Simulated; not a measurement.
**NH2O (doublet): correlated methods under varied settings at a displaced geometry (v1)**

What do other methods and options give for NH2O (doublet) at this geometry, and how long do they take?

Computed with an electronic-structure code, Gaussian basis. Level: the settings change from run to run.

18 further runs of the same task are left out: 9 that didn't finish, 9 set aside as unsound or not needed.

### 1 What is computed

The geometry is a PBE0/def2-TZVP stationary point (not a proven minimum) with its atoms shifted at random (size 0.040 Å).

4 atoms, charge 0, spin multiplicity 2.

Atoms are counted from 1 here; the program's logs count them from 0.

Bond lengths: N1–O2 1.273 Å, N1–H3 1.027 Å, N1–H4 1.021 Å. Angles: O2–N1–H3 117.1°, O2–N1–H4 117.7°, H3–N1–H4 125.2°.

### 2 CASSCF(1,9)/6-31G*

Input file in.yaml:

```yaml
crystal:
  periodic: [false, false, false]
  atoms:
    - {symbol: N, position_ang: [0.000684, 0.007325, 0.606437]}
    - {symbol: O, position_ang: [-0.000149, -0.008817, -0.666666]}
    - {symbol: H, position_ang: [0.047815, 0.926713, 1.062576]}
    - {symbol: H, position_ang: [-0.054962, -0.888542, 1.092379]}
basis:
  gaussian: {orbitals: "6-31G*"}
magnetization: {spin_polarized: false, initial_magnetization: 1}
correlation: {active_space: {window: {electrons: 1, orbitals: 9}, states: [{multiplicity: 2, weights: [0.5, 0.5, 1, 1]}]}}
```

Launch:

```
$ dft run in.yaml --threads 1 --pin off --events-out ev --progress --plain --max-ram 2393MiB
```

Standard output:

```text
Functional definition: HF
  name "HF"
  cite "Fock, Z. Phys. 61, 126 (1930) doi:10.1007/BF01340294"
  parent pbe
  exchange = exact_x
  correlation = 0
584 factors; integrals over basis functions are off by at most 2.5e-7 eV
mean field evaluation 1: about -3545.8678 eV, gradient 2.7e1 eV
mean field evaluation 2: about -3545.8699 eV, gradient 2.7e1 eV
mean field evaluation 4: about -3547.6367 eV, gradient 2.3e0 eV
mean field evaluation 8: about -3547.7969 eV, gradient 1.8e-1 eV
mean field -3547.79692748 eV, -130.3791323017 hartree, gradient 2.1e-6 eV, S^2 0.750000; 0 other end points of the search recorded, 0 dependent functions left out
reference -3547.79692748 eV, -130.3791323017 hartree; 9, 8 occupied and 25, 26 virtual orbitals, 584 factors
state -3547.16972135 eV, -130.3560829016 hartree
state -3540.78685251 eV, -130.1215167982 hartree
state -3538.66682673 eV, -130.0436072878 hartree
state -3537.12158513 eV, -129.9868207064 hartree
Total energy: -3539.92223293 eV, -130.0897426147 hartree
```

Wall time 1.8 s (1 thread of Intel Xeon Platinum 8259CL at 2.50GHz, shared host).

From the report: 9 determinants; active occupations (of the averaged states) 0.33, 0.33, 0.17, 0.17, 0.00, 0.00, 0.00, 0.00, 0.00.

### 3 HF/cc-pVDZ

in.yaml, as its differences from that of step 2:

```diff
@@ -8,4 +8,6 @@
 basis:
-  gaussian: {orbitals: "6-31G*"}
+  gaussian: {orbitals: cc-pVDZ}
 magnetization: {spin_polarized: false, initial_magnetization: 1}
-correlation: {active_space: {window: {electrons: 1, orbitals: 9}, states: [{multiplicity: 2, weights: [0.5, 0.5, 1, 1]}]}}
+hamiltonian: {xc: hf}
+accuracy: high
+output: {forces: true, orbitals: {seedname: orbitals}}
```

The command is unchanged.

Standard output:

```text
Functional definition: HF
  name "HF"
  cite "Fock, Z. Phys. 61, 126 (1930) doi:10.1007/BF01340294"
  parent pbe
  exchange = exact_x
  correlation = 0
796 factors; integrals over basis functions are off by at most 3.0e-9 eV
mean field evaluation 1: about -3546.4257 eV, gradient 2.5e1 eV
mean field evaluation 2: about -3546.4973 eV, gradient 2.5e1 eV
mean field evaluation 4: about -3548.1037 eV, gradient 2.2e0 eV
mean field evaluation 8: about -3548.2480 eV, gradient 1.1e0 eV
mean field evaluation 16: about -3548.2627 eV, gradient 8.2e-9 eV
mean field -3548.26265925 eV, -130.3962476285 hartree, gradient 4.7e-8 eV, S^2 0.750000; 0 other end points of the search recorded, 0 dependent functions left out
the calculation of the forces begins
reference -3548.26265925 eV, -130.3962476285 hartree; 9, 8 occupied and 29, 30 virtual orbitals, 796 factors
Total energy: -3548.26265925 eV, -130.3962476285 hartree
Atom 0 at     0.000684     0.007325     0.606437 Å, force     0.021888     0.327561    -0.301448 eV/Å
Atom 1 at    -0.000149    -0.008817    -0.666666 Å, force    -0.004175    -0.034749     0.746757 eV/Å
Atom 2 at     0.047815     0.926713     1.062576 Å, force    -0.076466    -1.354312    -0.244908 eV/Å
Atom 3 at    -0.054962    -0.888542     1.092379 Å, force     0.058753     1.061500    -0.200401 eV/Å
Dipole moment:    -0.003078     0.008832     0.558232 e Å
```

Wall time 1.1 s (1 thread of Intel Xeon Platinum 8259CL at 2.50GHz, shared host).

### 4 HF/6-31G

in.yaml, as its differences from that of step 3:

```diff
@@ -8,6 +8,6 @@
 basis:
-  gaussian: {orbitals: cc-pVDZ}
+  gaussian: {orbitals: 6-31G, point_charges: [{charge: -1.00, position_ang: [2.839, -0.227, 0.696]}]}
 magnetization: {spin_polarized: false, initial_magnetization: 1}
 hamiltonian: {xc: hf}
-accuracy: high
-output: {forces: true, orbitals: {seedname: orbitals}}
+scf: {lower_state_search: full}
+output: {orbitals: {seedname: orbitals}}
```

The command is unchanged.

Standard output:

```text
Functional definition: HF
  name "HF"
  cite "Fock, Z. Phys. 61, 126 (1930) doi:10.1007/BF01340294"
  parent pbe
  exchange = exact_x
  correlation = 0
276 factors; integrals over basis functions are off by at most 2.6e-4 eV
mean field evaluation 1: about -3544.4605 eV, gradient 2.7e1 eV
mean field evaluation 2: about -3544.4693 eV, gradient 2.7e1 eV
mean field evaluation 4: about -3546.3839 eV, gradient 2.4e0 eV
mean field evaluation 8: about -3546.5481 eV, gradient 1.0e-1 eV
mean field evaluation 16: about -3465.2653 eV, gradient 5.3e1 eV
mean field evaluation 32: about -3546.5472 eV, gradient 4.6e-3 eV
mean field evaluation 64: about -3546.5472 eV, gradient 2.2e-5 eV
mean field -3546.54722380 eV, -130.3332065386 hartree, gradient 1.5e-5 eV, S^2 0.750000; 5 other end points of the search recorded, 0 dependent functions left out
reference -3546.54722380 eV, -130.3332065386 hartree; 9, 8 occupied and 13, 14 virtual orbitals, 276 factors
Total energy: -3546.54722380 eV, -130.3332065386 hartree
```

Run time: 0.48 s. Hardware: 1 thread of Intel Xeon Platinum 8259CL at 2.50GHz, shared host.

### 5 NEVPT2(11,7)/STO-3G

Input file in.yaml:

```yaml
crystal:
  periodic: [false, false, false]
  atoms:
    - {symbol: N, position_ang: [0.000684, 0.007325, 0.606437]}
    - {symbol: O, position_ang: [-0.000149, -0.008817, -0.666666]}
    - {symbol: H, position_ang: [0.047815, 0.926713, 1.062576]}
    - {symbol: H, position_ang: [-0.054962, -0.888542, 1.092379]}
basis:
  gaussian: {orbitals: STO-3G}
magnetization: {spin_polarized: false, initial_magnetization: 1}
correlation: {method: sc_nevpt2, electrons: all, active_space: {window: {electrons: 11, orbitals: 7}, states: [{multiplicity: 2, weights: [1, 1, 0.5]}]}}
output: {forces: true}
```

Same command.

Standard output:

```text
Functional definition: HF
  name "HF"
  cite "Fock, Z. Phys. 61, 126 (1930) doi:10.1007/BF01340294"
  parent pbe
  exchange = exact_x
  correlation = 0
186 factors; integrals over basis functions are off by at most 2.2e-8 eV
mean field evaluation 1: about -3497.5530 eV, gradient 2.6e1 eV
mean field evaluation 2: about -3497.6587 eV, gradient 2.6e1 eV
mean field evaluation 4: about -3501.0873 eV, gradient 4.4e0 eV
mean field evaluation 8: about -3501.2853 eV, gradient 6.4e-2 eV
mean field evaluation 16: about -3499.9091 eV, gradient 1.7e0 eV
mean field -3501.28538717 eV, -128.6698647218 hartree, gradient 9.0e-7 eV, S^2 0.750000; 2 other end points of the search recorded, 0 dependent functions left out
reference -3501.28538717 eV, -128.6698647218 hartree; 9, 8 occupied and 3, 4 virtual orbitals, 186 factors
state -3502.33596797 eV, -128.7084728545 hartree
state -3500.14848799 eV, -128.6280844479 hartree
state -3493.39746944 eV, -128.3799890920 hartree
state -3502.33596797 eV, -128.7084728545 hartree; corrected -3503.25488473 eV, -128.7422424223 hartree
state -3500.14848799 eV, -128.6280844479 hartree; corrected -3501.00079099 eV, -128.6594060053 hartree
state -3493.39746944 eV, -128.3799890920 hartree; corrected -3494.45891769 eV, -128.4189965958 hartree
state -3501.82790479 eV, -128.6898018768 hartree
state -3499.94608311 eV, -128.6206462058 hartree
state -3493.16319498 eV, -128.3713796644 hartree
state -3501.82790479 eV, -128.6898018768 hartree; corrected -3503.12796863 eV, -128.7375783418 hartree
state -3499.94608311 eV, -128.6206462058 hartree; corrected -3500.94044924 eV, -128.6571884868 hartree
state -3493.16319498 eV, -128.3713796644 hartree; corrected -3494.09623691 eV, -128.4056683228 hartree
state -3502.33596797 eV, -128.7084728545 hartree; corrected -3503.25488473 eV, -128.7422424223 hartree
state -3500.14848799 eV, -128.6280844479 hartree; corrected -3501.00079099 eV, -128.6594060053 hartree
state -3493.39746944 eV, -128.3799890920 hartree; corrected -3494.45891769 eV, -128.4189965958 hartree
2 active orbitals were swapped for others, from the solution at -3499.34210597 eV, -128.5984504552 hartree to that at -3499.67325166 eV, -128.6106198349 hartree; typed "places" are swapped only where nearly empty or full, and so, without "given_window_search", are "orbital_numbers", "shells" and a window whose orbitals a file names under [Active]
the calculation of the forces begins
Total energy: -3500.59405383 eV, -128.6444586902 hartree
Atom 0 at     0.000684     0.007325     0.606437 Å, force     0.127168     0.563104    10.502401 eV/Å
Atom 1 at    -0.000149    -0.008817    -0.666666 Å, force    -0.039084    -0.363593   -12.859429 eV/Å
Atom 2 at     0.047815     0.926713     1.062576 Å, force    -0.035800     0.030654     1.249981 eV/Å
Atom 3 at    -0.054962    -0.888542     1.092379 Å, force    -0.052283    -0.230165     1.107047 eV/Å
Dipole moment:    -0.003355     0.015041     0.477172 e Å
```

Run time: 2.7 s. Hardware: 1 thread of Intel Xeon Platinum 8259CL at 2.50GHz, shared host.

From the report: 147 determinants; active occupations (of the averaged states) 2.00, 2.00, 1.96, 1.80, 1.60, 1.59, 0.04.

### 6 CCSDT on ROHF/STO-3G

in.yaml, as its differences from that of step 5:

```diff
@@ -10,3 +10,4 @@
 magnetization: {spin_polarized: false, initial_magnetization: 1}
-correlation: {method: sc_nevpt2, electrons: all, active_space: {window: {electrons: 11, orbitals: 7}, states: [{multiplicity: 2, weights: [1, 1, 0.5]}]}}
+correlation: {method: ccsdt, electrons: valence}
+scf: {omitted_lower_state_checks: [cluster_reference]}
 output: {forces: true}
```

Same command.

Standard output:

```text
Functional definition: HF
  name "HF"
  cite "Fock, Z. Phys. 61, 126 (1930) doi:10.1007/BF01340294"
  parent pbe
  exchange = exact_x
  correlation = 0
these checks for a lower state are left out or cut short: cluster_reference
186 factors; integrals over basis functions are off by at most 2.2e-8 eV
mean field evaluation 1: about -3497.5530 eV, gradient 2.6e1 eV
mean field evaluation 2: about -3497.6587 eV, gradient 2.6e1 eV
mean field evaluation 4: about -3501.0873 eV, gradient 4.4e0 eV
mean field evaluation 8: about -3501.2853 eV, gradient 6.4e-2 eV
mean field evaluation 16: about -3499.9091 eV, gradient 1.7e0 eV
mean field -3501.28538717 eV, -128.6698647218 hartree, gradient 9.0e-7 eV, S^2 0.750000; 2 other end points of the search recorded, 0 dependent functions left out
2 core orbitals not correlated: weight in the atoms' cores, before any rotation towards them, 1.000 or more for the frozen orbitals, at most 0.000 for the correlated occupied ones
reference -3501.28538717 eV, -128.6698647218 hartree; 7, 6 occupied and 3, 4 virtual orbitals, 186 factors
second order -1.75489006 eV of doubles, -0.01368956 eV of singles
cycle   1  -2.14338553 eV  change   -3.7e-1 eV  update   5.6e-2
cycle   2  -2.40531048 eV  change   -2.6e-1 eV  update   2.9e-2
cycle   3  -2.44313732 eV  change   -3.8e-2 eV  update   1.2e-2
cycle   4  -2.45135875 eV  change   -8.2e-3 eV  update   5.8e-3
cycle   5  -2.44821594 eV  change    3.1e-3 eV  update   1.4e-3
cycle   6  -2.44786538 eV  change    3.5e-4 eV  update   5.2e-4
cycle   7  -2.44783397 eV  change    3.1e-5 eV  update   2.0e-4
cycle   8  -2.44782436 eV  change    9.6e-6 eV  update   7.4e-5
cycle   9  -2.44786426 eV  change   -4.0e-5 eV  update   2.6e-5
cycle  10  -2.44786531 eV  change   -1.1e-6 eV  update   8.8e-6
cycle  11  -2.44786566 eV  change   -3.5e-7 eV  update   3.6e-6
cycle  12  -2.44786467 eV  change    9.9e-7 eV  update   1.3e-6
cycle  13  -2.44786483 eV  change   -1.6e-7 eV  update   5.0e-7
the calculation of the forces begins
Total energy: -3503.73325199 eV, -128.7598220951 hartree
Atom 0 at     0.000684     0.007325     0.606437 Å, force     0.058868     0.416313     3.378841 eV/Å
Atom 1 at    -0.000149    -0.008817    -0.666666 Å, force    -0.007278    -0.131335    -6.707463 eV/Å
Atom 2 at     0.047815     0.926713     1.062576 Å, force     0.023655     0.713258     1.587212 eV/Å
Atom 3 at    -0.054962    -0.888542     1.092379 Å, force    -0.075245    -0.998236     1.741411 eV/Å
Dipole moment:    -0.003234     0.005488     0.405313 e Å
Checks for a lower state left out: cluster_reference
```

Run time: 1 s. Hardware: 1 thread of Intel Xeon Platinum 8259CL at 2.50GHz, shared host.

From the report: correlation -2.4479 eV; T1 0.022; largest double amplitude 0.08.

(Part 1 of 2 ends here.)
